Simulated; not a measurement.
# NH (triplet): inputs that go wrong at distance N1–H2 = 1.626 Å

2 inputs are run for NH (triplet) as typed; the log has to tell whether the result can be used and what must change.

Computed with an electronic-structure code, Gaussian basis. Level: the settings change from run to run.

16 further runs of the same task are left out: 1 for a known fault of the program, 12 that didn't finish, 3 set aside as unsound or not needed.

## 1. What is computed

The geometry derives from a PBE0/def2-TZVP stationary point (not a proven minimum). One bond is set to the value named and the two fragments are kept rigid.

2 atoms, charge 0, spin multiplicity 3.

Atoms are counted from 1 here; the program's logs count them from 0.

No contacts short enough for the rule that draws bonds.

Coordinates:

```xyz
2

N     0.0000    0.0000    0.0000
H     0.0000    0.0000    1.6260
```

## 2. Attempt 1

Contents of in.yaml:

```yaml
crystal:
  periodic: [false, false, false]
  atoms:
    - {symbol: N, position_ang: [0.000000, 0.000000, 0.000000]}
    - {symbol: H, position_ang: [0.000000, 0.000000, 1.626000]}
basis:
  gaussian: {orbitals: aug-cc-pVDZ}
magnetization: {spin_polarized: false, initial_magnetization: 2}
correlation: {method: sc_nevpt2, electrons: outside_noble_gas, active_space: {window: {electrons: 2, orbitals: 9}}}
scf: {lower_state_search: full}
output: {forces: true}
```

The run is started by

```bash
dft run in.yaml --threads 1 --pin off --events-out ev --progress --plain --max-ram 2393MiB
```

Output:

```text
Functional definition: HF
  name "HF"
  cite "Fock, Z. Phys. 61, 126 (1930) doi:10.1007/BF01340294"
  parent pbe
  exchange = exact_x
  correlation = 0
313 factors; integrals over basis functions are off by at most 1.3e-3 eV
mean field evaluation 1: about -1492.2771 eV, gradient 7.5e0 eV
mean field evaluation 2: about -1492.2771 eV, gradient 7.5e0 eV
mean field evaluation 4: about -1492.8353 eV, gradient 1.4e0 eV
mean field evaluation 8: about -1492.8539 eV, gradient 7.0e-5 eV
mean field evaluation 16: about -1486.8267 eV, gradient 2.5e1 eV
mean field evaluation 32: about -1486.8267 eV, gradient 2.5e1 eV
mean field evaluation 64: about -1492.8535 eV, gradient 2.4e-1 eV
mean field -1492.85394309 eV, -54.8613705159 hartree, gradient 1.8e-6 eV, S^2 2.000000; 6 other end points of the search recorded, 0 dependent functions left out
reference -1492.85394309 eV, -54.8613705159 hartree; 5, 3 occupied and 27, 29 virtual orbitals, 313 factors
state -1493.08152221 eV, -54.8697338943 hartree
state -1493.08152221 eV, -54.8697338943 hartree; corrected -1496.56125467 eV, -54.9976117036 hartree
WARN: 1 active orbitals are nearly empty or full. The corrections depend on them more than the energy does, and are more stable in an active space without them
the calculation of the forces begins
Error: an active orbital is full or empty, and SC-NEVPT2 has no forces then: leave it out of the active space
```

Run time: 1.2 s. Hardware: 1 thread of Arm Neoverse N1, shared host.

What is wrong: The run stopped with an error. It says: «an active orbital is full or empty, and SC-NEVPT2 has no forces then: leave it out of the active space». Cure: drop the forces, or choose an active space whose orbitals are all partly filled.

## 3. Attempt 2

Contents of in.yaml:

```yaml
crystal:
  periodic: [false, false, false]
  atoms:
    - {symbol: N, position_ang: [0.000000, 0.000000, 0.000000]}
    - {symbol: H, position_ang: [0.000000, 0.000000, 1.626000]}
basis:
  gaussian: {orbitals: cc-pVDZ, fitting: {mean_field: def2-universal-jkfit}}
magnetization: {spin_polarized: false, initial_magnetization: 2}
correlation: {method: fic_mrcisd_q, electrons: outside_noble_gas, diis_vectors: 4}
output: {forces: true}
```

The command is unchanged.

Output:

```text
Error: "diis_vectors" apply only to coupled cluster; leave them out
```

Wall time 0.03 s (1 thread of Arm Neoverse N1, shared host).

**Diagnosis.** The run was refused. It says: «"diis_vectors" apply only to coupled cluster».

## 4. Summary

| attempt | level | ended | cause | time |
| --- | --- | --- | --- | --- |
| 1 | NEVPT2(2,9)/aug-cc-pVDZ | stopped by an error | an active orbital is full or empty, and SC-NEVPT2 has no forces then: leave it out of the active space | 1.2 s |
| 2 | 'fic_mrcisd_q'/cc-pVDZ | refused | "diis_vectors" apply only to coupled cluster | 0.03 s |

1 stopped by an error, 1 refused.
